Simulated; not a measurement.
# Data sheet: Ni (DFT)

Ni:
```
CELL_PARAMETERS angstrom
      0.00000     1.73390     1.73390
      1.73390     0.00000     1.73390
      1.73390     1.73390     0.00000
ATOMIC_POSITIONS crystal
  Ni 0.00000 0.00000 0.00000
```
The run is spin-polarised; directions of the spins, atom by atom: ↑.

Space group Fm-3m (No. 225), fcc (Cu type); conventional cell a = b = c = 3.468 Å, α = β = γ = 90.00°.

Method: DFT-r²SCAN+D4 with PAW potentials. The cell and atoms are relaxed at this level. Other levels are named where they apply.

Cell and energy:

```json
{
  "volume_per_atom": "10.43 Å³",
  "density": "9.35 g/cm³"
}
```

Electronic structure:

```json
{
 "electronic_character": "metallic (no gap)",
 "Density of states at the Fermi level": "1.1 states/eV per atom (mean over ±0.08 eV)"
}
```

Magnetism:

```json
{
  "magnetic_order": "ferromagnetic",
  "net_moment": "0.74 μB per atom"
}
```

Mechanics:

```json
{
  "Bulk modulus (Birch–Murnaghan fit)": "2230 kbar",
  "Pressure derivative B′": "4.8",
  "Elastic constants (relaxed ions, GPa)": "C11 = 318, C12 = 179, C44 = 151",
  "mechanical_stability": "stable (all eigenvalues of C positive)",
  "hill_bulk_and_shear_moduli": "225 and 111 GPa",
  "Young's modulus": "286 GPa",
  "Poisson's ratio": "0.29",
  "debye_temperature_from_the_elastic_constants": "523 K"
}
```

Measured values beside these (the calculation is for a static lattice, so differences also hold thermal and zero-point effects unless the basis says static lattice):

| quantity | measured | r²SCAN+D4 | basis and source |
|---|---|---|---|
| a (Å) | 3.508 | 3.468 | static lattice; 0 K; static lattice: zero-point anharmonic expansion removed; as given in Daniel Mejia-Rodriguez, S. B. Trickey, Physical review. B. (2018), arXiv:1807.09216 |
| B₀ (GPa) | 192 | 223 | static lattice; 0 K; 0 K value with the zero-point phonon effect removed; as given in Daniel Mejia-Rodriguez, S. B. Trickey, Physical review. B. (2018), arXiv:1807.09216 |
| C11 (GPa) | 261 | 318 | 0 K or low temperature; 0 K; low-temperature values given for 0 K; zero-point effects included; as given in Changle Li, Song Lu, Levente Vitos, Scripta Materialia (2021), arXiv:2102.01972 |
| C12 (GPa) | 151 | 179 | 0 K or low temperature; 0 K; low-temperature values given for 0 K; zero-point effects included; as given in Changle Li, Song Lu, Levente Vitos, Scripta Materialia (2021), arXiv:2102.01972 |
| C44 (GPa) | 132 | 151 | 0 K or low temperature; 0 K; low-temperature values given for 0 K; zero-point effects included; as given in Changle Li, Song Lu, Levente Vitos, Scripta Materialia (2021), arXiv:2102.01972 |

Symmetry was held in the r²SCAN+D4 relaxation. Spin order of the final state: ferromagnetic, chosen from 3 collinear starts compared on coarse meshes (ties went to the first, and starts can fall back to one state), not a proven ground state. Textbook magnetic order: ferromagnetic. Other orbital occupations within this spin state were not tried. For itinerant 3d metals, meta-GGAs of the SCAN family and hybrids are commonly reported to give too large moments. The pairwise dispersion correction was not fitted to metals. As this level gives no gap, shear constants depend on the k-mesh and smearing (Fermi–Dirac, 0.1 eV here).

Potentials: the later of the program's two PAW sets.
